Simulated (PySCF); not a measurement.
# C₆H₅Cl: electronic excitations

Aim: predict the electronic excitations of C₆H₅Cl (`Clc1ccccc1`).

Programs: PySCF 2.14.0, with density-fitted response routines of our own. Each step states its level of theory. These are calculated values for one molecule in the gas phase, unless marked as measured. Atoms are numbered from 0 throughout.

## 1. The molecule as given

12 atoms, charge 0, multiplicity 1; geometry from: GFN2-xTB.

Bonds of the start (Å): Cl0–C1 1.73, C1–C2 1.39, C2–C3 1.38, C3–C4 1.38, C4–C5 1.38, C5–C6 1.38, C6–C1 1.39, C2–H7 1.08, C3–H8 1.08, C4–H9 1.08, C5–H10 1.08, C6–H11 1.08.

## 2. TDDFT and polarisability: PBE0/def2-SVPD

What the job is given:

```
{"job": {"kind": "uv", "xc": "PBE0", "basis": "def2-SVPD", "nstates": 8, "ntriplets": 3}, "charge": 0, "multiplicity": 1}
Cl     3.042687     0.218554    -0.005508
C      1.316441     0.094595    -0.004410
C      0.549692     1.248321     0.010284
C     -0.830312     1.141913     0.011278
C     -1.435959    -0.103330    -0.000586
C     -0.657981    -1.248812    -0.015506
C      0.723057    -1.157157    -0.017145
H      1.028559     2.214907     0.021523
H     -1.432451     2.037986     0.022778
H     -2.512696    -0.180709     0.003034
H     -1.125473    -2.221816    -0.024227
H      1.335634    -2.045137    -0.027543
```

With the program's defaults for keys left out, this is: TDDFT PBE0/def2-SVPD, vertical, gas phase, core orbitals frozen in the response.

What will the session give for the following? lowest singlet (PBE0/def2-SVPD); brightest single state of those computed; lowest triplet. Wanted: lowest singlet; brightest single state of those computed; lowest triplet.

As calculated:

| quantity | value |
| --- | --- |
| lowest singlet (PBE0/def2-SVPD) | 5.34 eV (232 nm), f = 0.004 |
| brightest single state of those computed | state 5, 6.93 eV, f = 0.586 |
| lowest triplet | 4.05 eV |

In words: The lowest computed singlet (5.34 eV) lies 0.75 eV from the lowest measured one (4.59 eV): they may be different states (doubly excited ones can't be computed here), or differ by the method's error or as vertical against adiabatic energies. The first singlet state (HOMO→LUMO 0.68, HOMO−1→LUMO+1 0.32) lies at 5.34 eV and is weak; of the 8 states computed, the strongest absorption comes from state 5 at 6.93 eV. The lowest triplet lies 1.30 eV below the lowest singlet (triplets in Tamm-Dancoff, singlets in full TDDFT).

**Sources of the measured values.**

Loos, Jacquemin, substituted benzenes, arXiv:2401.13809 (2024) reports, for the gas: excitation to 1B 2(pi->pi*) 4.59 eV; excitation to 1A 1(pi->pi*) 5.95 eV.

Run time: the TDDFT PBE0/def2-SVPD run behind this (12 atoms in its input) took 28 s (wall time) on one thread (processor not recorded).
